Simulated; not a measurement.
# Property card for WS2

WS₂:
```cif
data_S4W2
_chemical_formula_sum 'W2 S4'
_space_group_name_H-M_alt 'P 1'
_space_group_IT_number 1
_cell_length_a 3.18785
_cell_length_b 3.18785
_cell_length_c 14.82836
_cell_angle_alpha 90.000
_cell_angle_beta 90.000
_cell_angle_gamma 120.000
loop_
_space_group_symop_operation_xyz
  'x, y, z'
loop_
_atom_site_label
_atom_site_type_symbol
_atom_site_fract_x
_atom_site_fract_y
_atom_site_fract_z
_atom_site_occupancy
W1 W 0.33333 0.66667 0.25000 1
W2 W 0.66667 0.33333 0.75000 1
S1 S 0.33333 0.66667 0.64405 1
S2 S 0.66667 0.33333 0.35595 1
S3 S 0.66667 0.33333 0.14405 1
S4 S 0.33333 0.66667 0.85595 1
```

Space group P6_3/mmc (No. 194); conventional cell a = b = 3.1879 Å, c = 14.8284 Å, α = β = 90.00°, γ = 120.00°.

Method: DFT-PBE with PAW potentials. Geometry: relaxed at this level of theory. Other levels are named where they apply.

Cell and energy:

```json
{
  "volume_per_atom": "21.75 Å³",
  "density": "6.31 g/cm³",
  "Formation energy from the elements (no fitted shifts)": "-0.83 eV/atom"
}
```

Electronic structure:

```json
{
  "band_gap": "1.62 eV (indirect)",
  "valence_band_maximum": "at Γ",
  "conduction_band_minimum": "on the H–K line, 53 % of the way from H (4 equivalent valleys)",
  "smallest_direct_gap_on_the_standard_path": "1.80 eV"
}
```

Measured values beside these (the calculation is for a static lattice, so differences also hold thermal and zero-point effects unless the basis says static lattice):

```tsv
quantity	measured	PBE	basis and source
gap (eV)	1.35	1.62 (no spin–orbit coupling)	bulk 2H; room temperature; as given in Carlos M. O. Bastos, Rafael Besse, Juarez L. F. Da Silva et al., Physical Review Materials (2019), arXiv:1903.08112
a (Å)	3.153	3.188	room temperature; 300 K; as given in arXiv:1605.07067
c (Å)	12.323	14.828 (so far off that another phase or state, or a fault of the measured value, is possible)	room temperature; 300 K; as given in arXiv:1605.07067
ΔH_f (eV/atom)	-0.90	-0.83	room temperature; 298 K; as given in Amanda Wang, Ryan Kingsbury, Matthew McDermott et al., Scientific Reports (2021), doi:10.1038/s41598-021-94550-5
```

Symmetry was held in the PBE relaxation. The run is not spin-polarised. The volume lies over 15 % above that of the usual cell of this phase: another minimum, or an error of the functional. A crystal of weakly bound layers computed without a dispersion correction: the cell and the soft elastic constants depend strongly on that. The references are the lowest solids computed at this level, not always the standard phases. Scalar-relativistic: spin–orbit coupling is off unless named, which matters more the heavier the elements.

Potentials: the earlier of the program's two PAW sets.
